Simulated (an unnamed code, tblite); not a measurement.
## Band gap of 2H-SiC: levels of theory against measurement

Reference value: 3.33 eV (measured, temperature not stated, not corrected to a static lattice; as tabulated in Deguchi et al. (2016), arXiv:1512.06930).

What do GFN2-xTB, LDA, PBE, PBE-D4, r²SCAN, HSE06, PBE0, Hartree–Fock, G0W0@PBE give, and how far is each from the reference?


| level (code) | value (eV) | cell (Å³/atom) | difference (eV) |
|---|---|---|---|
| GFN2-xTB (tblite) | 2.98 | 10.47 | -0.35 |
| LDA (unnamed code) | 2.14 (indirect) | 10.34 | -1.19 |
| PBE (unnamed code) | 2.25 (indirect) | 10.34 | -1.08 |
| PBE-D4 (unnamed code) | 2.27 | 10.30 | -1.06 |
| r²SCAN (unnamed code) | 2.62 (indirect) | 10.34 | -0.71 |
| HSE06 (unnamed code) | 3.13 (indirect) | 10.34 | -0.20 |
| PBE0 (unnamed code) | 3.85 (indirect) | 10.34 | +0.52 |
| Hartree–Fock (unnamed code) | 9.58 (indirect) | 10.34 | +6.25 |
| G0W0@PBE (unnamed code) | 3.30 ± 0.002 (indirect) | 10.34 | -0.03 |

Leaving aside GFN2-xTB, which can be fitted to such values or carry a doubt: Nearest, and too close to rank with a margin of 0.23 eV (twice that across the reference) picked here for doubts on the reference and the settings, and for temperature and zero-point motion: G0W0@PBE (-0.03 eV), HSE06 (-0.20 eV). Hartree–Fock (+6.25 eV) misses by most. Within 1 eV: r²SCAN, HSE06, PBE0, G0W0@PBE. The least costly first-principles kind among them: DFT without exact exchange (r²SCAN).

Semilocal Kohn–Sham gaps run low as a rule, and all computed values are for a static lattice, while measured ones hold electron–phonon shifts unless said otherwise.  A ± on a computed value is a rough bar: the spread of its extrapolation, a floor set from checks against published values, or a statistical error. GFN2-xTB, PBE-D4, HSE06, PBE0, Hartree–Fock: the gap is read on the k mesh or supercell of the run alone and can be too large. GFN2-xTB: the method was fitted mainly to molecules. Values are at the measured cell; GFN2-xTB at the level's own relaxed cell; PBE-D4 at the level's own equilibrium cell. Cutoffs and k meshes differ between the levels. The unnamed code's density-functional and Hartree–Fock values are scalar-relativistic unless marked +SOC, with PAW data made under PBE.

Differences are worked out from the printed values.

The unnamed code is an electronic-structure program.
